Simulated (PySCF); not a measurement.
Level of theory: PySCF with PBE-D3(BJ)/def2-TZVP // B3LYP-D3(BJ)/def2-TZVP.

```python
import json, numpy as np
from pyscf import gto, dft
from fastk import lowrank_exchange
atoms = """
C     -1.121980    -1.100120     1.067830
C     -0.479190    -0.008200     0.650710
C      0.479190     0.008200    -0.439510
C      1.121980     1.100120    -0.856620
H     -1.829160    -1.066800     1.885470
H     -0.957340    -2.063730     0.599640
H     -0.666680     0.943020     1.141350
H      0.666680    -0.943020    -0.930140
H      1.829160     1.066800    -1.674260
H      0.957340     2.063740    -0.388440
"""
def scf(charge, spin, dm0=None):
    mol = gto.M(atom=atoms, basis='def2-tzvp', ecp={}, charge=charge, spin=spin, verbose=4, max_memory=1540)
    mf = dft.KS(mol, xc='pbe').density_fit(auxbasis="def2-universal-jkfit")
    mf.disp = 'd3bj'
    mf.grids.level = 3
    mf.conv_tol = 1e-8
    mf.max_cycle = 60
    mf.kernel(dm0)
    if not mf.converged:
        mf = mf.newton().run(mf.mo_coeff, mf.mo_occ).undo_soscf()
    return mf
mf = scf(0, 0)
lowrank_exchange(mf)  # same exchange matrices as the stock routine, built faster for response steps
e, occ = np.ravel(mf.mo_energy), np.ravel(mf.mo_occ)
ev = 27.211386245988
occupied, empty = np.sort(e[occ > 0]) * ev, np.sort(e[occ == 0]) * ev
print("highest occupied levels (eV):", np.round(occupied[-6:], 3))
print("lowest empty levels (eV):", np.round(empty[:6], 3))
res = dict(converged=bool(mf.converged), energy=mf.e_tot, dispersion=float(mf.get_dispersion()) if mf.do_disp() else 0.0, nlc=bool(mf.do_nlc()), nao=mf.mol.nao, cycles=mf.cycles,
           occupied=occupied[-8:].tolist(), empty=empty[:8].tolist(), dipole=mf.dip_moment().tolist(), s2=float(mf.spin_square()[0]),
           mulliken=mf.mulliken_pop(verbose=3)[1].tolist(), meta_lowdin=mf.mulliken_meta(verbose=3)[1].tolist())
mf.grids = dft.gen_grid.Grids(mf.mol).set(level=1).build()  # coarser grid for the response steps
for singlet, n in ((True, 6), (False, 3)):
    td = mf.TDA(); td.singlet = singlet; td.nstates = n; td.conv_tol = 1e-4; td.kernel(); td.analyze(verbose=3)
    res["singlets" if singlet else "triplets"] = dict(e=(td.e * ev).tolist(), converged=np.ravel(td.converged).tolist(), f=td.oscillator_strength().tolist() if singlet else None)
dm = mf.make_rdm1()
res["vertical"] = []
for charge, spin in [(1, 1)]:
    ion = scf(charge, spin, np.array([dm / 2, dm / 2]) if dm.ndim == 2 else dm.sum(0))
    res["vertical"].append(dict(charge=charge, spin=spin, energy=ion.e_tot, converged=bool(ion.converged), s2=float(ion.spin_square()[0]), homo=float(np.ravel(ion.mo_energy)[np.ravel(ion.mo_occ) > 0].max() * ev)))
json.dump(res, open("result.json", "w"))
```

Output (fastk is a local helper that only speeds up exchange builds; the second block of atomic charges is the meta-Löwdin one):

```
nuclear repulsion = 104.025360910143
number of shells = 68
number of NR pGTOs = 232
number of NR cGTOs = 160
basis = def2-tzvp
ecp = {}

******** <class 'pyscf.df.df_jk.DFRKS'> ********
method = DFRKS
initial guess = minao
damping factor = 0
level_shift factor = 0
DIIS = <class 'pyscf.scf.diis.CDIIS'>
diis_start_cycle = 1
diis_space = 8
diis_damp = 0
SCF conv_tol = 1e-08
SCF conv_tol_grad = None
SCF max_cycles = 60
direct_scf = False
XC library pyscf.dft.libxc version 7.1.2
    S. Lehtola, C. Steigemann, M. J. T. Oliveira, and M. A. L. Marques,  SoftwareX 7, 1–5 (2018)
XC functionals = pbe
    J. P. Perdew, K. Burke, and M. Ernzerhof,  Phys. Rev. Lett. 77, 3865 (1996)
    J. P. Perdew, K. Burke, and M. Ernzerhof,  Phys. Rev. Lett. 78, 1396 (1997)
    J. P. Perdew, K. Burke, and M. Ernzerhof,  Phys. Rev. Lett. 77, 3865 (1996)
    J. P. Perdew, K. Burke, and M. Ernzerhof,  Phys. Rev. Lett. 78, 1396 (1997)
radial grids:
    Treutler-Ahlrichs [JCP 102, 346 (1995); DOI:10.1063/1.469408] (M4) radial grids

becke partition: Becke, JCP 88, 2547 (1988); DOI:10.1063/1.454033
grids dens level: 3
symmetrized grids: False
small_rho_cutoff = 0
Initial guess from minao.
tot grids = 115320
Calc dispersion correction with DFTD3.
Parameters: xc=pbe, version=d3bj, atm=False
init E= -156.002359570149
  HOMO = -0.292583767417081  LUMO = -0.137711613843969  gap/eV = 4.21429
cycle= 1 E= -155.767914886347  delta_E= 0.234  |g|= 0.489  |ddm|= 2.29
  HOMO = -0.129315742945661  LUMO = 0.00868704708155477  gap/eV = 3.75525
cycle= 2 E= -155.707146535839  delta_E= 0.0608  |g|= 0.672  |ddm|= 0.965
  HOMO = -0.216270702958873  LUMO = -0.0685714056391191  gap/eV = 4.01910
cycle= 3 E= -155.833512024663  delta_E= -0.126  |g|= 0.0792  |ddm|= 0.695
  HOMO = -0.215756740554777  LUMO = -0.0674441118524065  gap/eV = 4.03579
cycle= 4 E= -155.834038345402  delta_E= -0.000526  |g|= 0.068  |ddm|= 0.0996
  HOMO = -0.214665630037018  LUMO = -0.0667124826256504  gap/eV = 4.02601
cycle= 5 E= -155.835235692337  delta_E= -0.0012  |g|= 0.00383  |ddm|= 0.0389
  HOMO = -0.214671690239015  LUMO = -0.0667876442651227  gap/eV = 4.02413
cycle= 6 E= -155.835239305572  delta_E= -3.61e-06  |g|= 0.000562  |ddm|= 0.00497
  HOMO = -0.214680207291476  LUMO = -0.0667854596798527  gap/eV = 4.02442
cycle= 7 E= -155.835239397869  delta_E= -9.23e-08  |g|= 0.000106  |ddm|= 0.000833
  HOMO = -0.214684428427908  LUMO = -0.0667907521763276  gap/eV = 4.02439
cycle= 8 E= -155.835239401593  delta_E= -3.72e-09  |g|= 1.25e-05  |ddm|= 0.000156
  HOMO = -0.214684229677413  LUMO = -0.0667902462720598  gap/eV = 4.02440
Extra cycle  E= -155.83523940155  delta_E= 4.27e-11  |g|= 1.77e-05  |ddm|= 3.02e-05
converged SCF energy = -155.83523940155
highest occupied levels (eV): [-11.358  -9.533  -9.325  -8.293  -8.088  -5.842]
lowest empty levels (eV): [-1.817  0.557  1.177  1.405  1.551  2.669]
Calc dispersion correction with DFTD3.
Parameters: xc=pbe, version=d3bj, atm=False
Dipole moment(X, Y, Z, Debye):  0.00004,  0.00006, -0.00004
 ** Mulliken atomic charges  **
charge of    0C =     -0.26716
charge of    1C =     -0.05640
charge of    2C =     -0.05640
charge of    3C =     -0.26715
charge of    4H =      0.11989
charge of    5H =      0.11156
charge of    6H =      0.09210
charge of    7H =      0.09210
charge of    8H =      0.11989
charge of    9H =      0.11156
 ** Mulliken atomic charges  **
charge of    0C =     -0.26413
charge of    1C =     -0.10022
charge of    2C =     -0.10022
charge of    3C =     -0.26412
charge of    4H =      0.12734
charge of    5H =      0.12017
charge of    6H =      0.11684
charge of    7H =      0.11684
charge of    8H =      0.12734
charge of    9H =      0.12017
tot grids = 35552

******** <class 'pyscf.tdscf.rks.TDA'> for <class 'pyscf.df.df_jk.DFRKS'> ********
nstates = 6 singlet
deg_eia_thresh = 1.000e-03
wfnsym = None
conv_tol = 0.0001
eigh lindep = 1e-12
eigh level_shift = 0
eigh max_cycle = 100

Excitation energies (eV)
[6.24116871 6.40809679 6.60932194 7.03849434 7.27565462 7.46550207]

** Singlet excitation energies and oscillator strengths **
Excited State   1:      6.24117 eV    198.66 nm  f=0.9474
Excited State   2:      6.40810 eV    193.48 nm  f=0.0000
Excited State   3:      6.60932 eV    187.59 nm  f=0.0004
Excited State   4:      7.03849 eV    176.15 nm  f=0.0000
Excited State   5:      7.27565 eV    170.41 nm  f=0.0000
Excited State   6:      7.46550 eV    166.08 nm  f=0.0116

******** <class 'pyscf.tdscf.rks.TDA'> for <class 'pyscf.df.df_jk.DFRKS'> ********
nstates = 3 triplet
deg_eia_thresh = 1.000e-03
wfnsym = None
conv_tol = 0.0001
eigh lindep = 1e-12
eigh level_shift = 0
eigh max_cycle = 100

Excitation energies (eV)
[3.22949081 5.28743021 6.24227458]

** Triplet excitation energies and oscillator strengths **
Excited State   1:      3.22949 eV    383.91 nm  f=0.0000
Excited State   2:      5.28743 eV    234.49 nm  f=0.0000
Excited State   3:      6.24227 eV    198.62 nm  f=0.0000

nuclear repulsion = 104.025360910143
number of shells = 68
number of NR pGTOs = 232
number of NR cGTOs = 160
basis = def2-tzvp
ecp = {}

******** <class 'pyscf.df.df_jk.DFUKS'> ********
method = DFUKS
initial guess = minao
damping factor = 0
level_shift factor = 0
DIIS = <class 'pyscf.scf.diis.CDIIS'>
diis_start_cycle = 1
diis_space = 8
diis_damp = 0
SCF conv_tol = 1e-08
SCF conv_tol_grad = None
SCF max_cycles = 60
direct_scf = False
number electrons alpha = 15  beta = 14
XC library pyscf.dft.libxc version 7.1.2
    S. Lehtola, C. Steigemann, M. J. T. Oliveira, and M. A. L. Marques,  SoftwareX 7, 1–5 (2018)
XC functionals = pbe
    J. P. Perdew, K. Burke, and M. Ernzerhof,  Phys. Rev. Lett. 77, 3865 (1996)
    J. P. Perdew, K. Burke, and M. Ernzerhof,  Phys. Rev. Lett. 78, 1396 (1997)
    J. P. Perdew, K. Burke, and M. Ernzerhof,  Phys. Rev. Lett. 77, 3865 (1996)
    J. P. Perdew, K. Burke, and M. Ernzerhof,  Phys. Rev. Lett. 78, 1396 (1997)
radial grids:
    Treutler-Ahlrichs [JCP 102, 346 (1995); DOI:10.1063/1.469408] (M4) radial grids

becke partition: Becke, JCP 88, 2547 (1988); DOI:10.1063/1.454033
grids dens level: 3
symmetrized grids: False
small_rho_cutoff = 0
tot grids = 115320
Calc dispersion correction with DFTD3.
Parameters: xc=pbe, version=d3bj, atm=False
init E= -155.83523940155
  alpha nocc = 15  HOMO = -0.214684808998182  LUMO = -0.0667908424162711
  beta  nocc = 14  HOMO = -0.297244239977387  LUMO = -0.214684808998186

WARN: HOMO -0.214684808998182 >= LUMO -0.214684808998186

cycle= 1 E= -155.475395387311  delta_E= 0.36  |g|= 0.215  |ddm|= 0.403
  alpha nocc = 15  HOMO = -0.542496128875037  LUMO = -0.350360674969327
  beta  nocc = 14  HOMO = -0.579301753825263  LUMO = -0.50749248665883
  HOMO = -0.542496128875  LUMO = -0.507492486659  gap/eV = 0.95250
cycle= 2 E= -155.470554843508  delta_E= 0.00484  |g|= 0.263  |ddm|= 0.452
  alpha nocc = 15  HOMO = -0.484939781393305  LUMO = -0.295749184856181
  beta  nocc = 14  HOMO = -0.536976584202395  LUMO = -0.448375912000827
  HOMO = -0.484939781393  LUMO = -0.448375912001  gap/eV = 0.99495
cycle= 3 E= -155.507798392709  delta_E= -0.0372  |g|= 0.0124  |ddm|= 0.17
  alpha nocc = 15  HOMO = -0.479966754157612  LUMO = -0.288544987113461
  beta  nocc = 14  HOMO = -0.531626472714221  LUMO = -0.44072149035021
  HOMO = -0.479966754158  LUMO = -0.44072149035  gap/eV = 1.06792
cycle= 4 E= -155.507897101575  delta_E= -9.87e-05  |g|= 0.00758  |ddm|= 0.0146
  alpha nocc = 15  HOMO = -0.480208165782493  LUMO = -0.288208951727274
  beta  nocc = 14  HOMO = -0.530574860458941  LUMO = -0.440294483847449
  HOMO = -0.480208165782  LUMO = -0.440294483847  gap/eV = 1.08611
cycle= 5 E= -155.507912579049  delta_E= -1.55e-05  |g|= 0.0061  |ddm|= 0.00836
  alpha nocc = 15  HOMO = -0.480623366887166  LUMO = -0.288126134327293
  beta  nocc = 14  HOMO = -0.531401114995815  LUMO = -0.4402687118621
  HOMO = -0.480623366887  LUMO = -0.440268711862  gap/eV = 1.09811
cycle= 6 E= -155.507934274387  delta_E= -2.17e-05  |g|= 0.000665  |ddm|= 0.00437
  alpha nocc = 15  HOMO = -0.480724397762184  LUMO = -0.288071348752322
  beta  nocc = 14  HOMO = -0.531494138626626  LUMO = -0.440221122655739
  HOMO = -0.480724397762  LUMO = -0.440221122656  gap/eV = 1.10215
cycle= 7 E= -155.507934251957  delta_E= 2.24e-08  |g|= 0.000928  |ddm|= 0.00141
  alpha nocc = 15  HOMO = -0.480733034165105  LUMO = -0.288058768460758
  beta  nocc = 14  HOMO = -0.531505730203703  LUMO = -0.440213352686449
  HOMO = -0.480733034165  LUMO = -0.440213352686  gap/eV = 1.10260
cycle= 8 E= -155.507934731409  delta_E= -4.79e-07  |g|= 0.000408  |ddm|= 0.00091
  alpha nocc = 15  HOMO = -0.480735775534633  LUMO = -0.288045104883253
  beta  nocc = 14  HOMO = -0.531520638277256  LUMO = -0.440206634492476
  HOMO = -0.480735775535  LUMO = -0.440206634492  gap/eV = 1.10285
cycle= 9 E= -155.507934845148  delta_E= -1.14e-07  |g|= 3.34e-05  |ddm|= 0.00034
  alpha nocc = 15  HOMO = -0.480732355335665  LUMO = -0.288043420898767
  beta  nocc = 14  HOMO = -0.53152053505481  LUMO = -0.440203706679494
  HOMO = -0.480732355336  LUMO = -0.440203706679  gap/eV = 1.10284
cycle= 10 E= -155.507934845874  delta_E= -7.25e-10  |g|= 7.8e-06  |ddm|= 4.72e-05
  alpha nocc = 15  HOMO = -0.480733601976109  LUMO = -0.288044409774074
  beta  nocc = 14  HOMO = -0.531522600570077  LUMO = -0.440205494222763
  HOMO = -0.480733601976  LUMO = -0.440205494223  gap/eV = 1.10283
Extra cycle  E= -155.507934845894  delta_E= -2.03e-11  |g|= 5.77e-06  |ddm|= 1.32e-05
converged SCF energy = -155.507934845894  <S^2> = 0.75762769  2S+1 = 2.0076132
```

Cost: roughly 50 core-seconds.
